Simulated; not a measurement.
In LDA in a plane-wave PAW code, TiPbO$_{3}$ in the cubic perovskite structure (Pm-3m) relaxes to a = 3.884 Å. Pb has 12 nearest neighbours from 2.75 Å (cuboctahedral); Ti has 6 nearest neighbours from 1.94 Å (octahedral). Against the elements it lies at -2.43 eV/atom, with no fitted shifts.

The Kohn–Sham gap is 1.51 eV (smallest direct gap 1.51 eV). The valence maximum lies at X and the conduction minimum at Γ. The hole mass is 0.21, 0.73, 0.73 mₑ (principal values).

An equation-of-state fit gives a bulk modulus of 206 GPa. The relaxed-ion elastic constants in GPa are C11 = 347, C12 = 135, C44 = 105. The elastic constants imply a Debye temperature near 512 K. Perturbation theory gives ε∞ = 8.58. Born charges are Pb +3.92, Ti +7.21, O -3.71 e. The phonon dispersion is unstable, down to 147i cm⁻¹. Without the LO–TO term the highest mode at Γ lies at 505 cm⁻¹.

Measured, for comparison: a (Å) 3.930 [0 K or low temperature; 0 K; as given in D. I. Bilc, R. Orlando, R. Shaltaf et al., Physical Review B (2008), arXiv:0805.0753] against 3.884. The calculation is for a static lattice.

This is a known high-temperature phase of the composition, computed here at zero pressure and temperature. The LDA relaxation kept the symmetry of its start. The run is not spin-polarised. The references are the lowest solids computed at this level, not always the standard phases (solids in place of the gases). Spin–orbit coupling is left out wherever it is not named.

Potentials: the later of the program's two PAW sets.
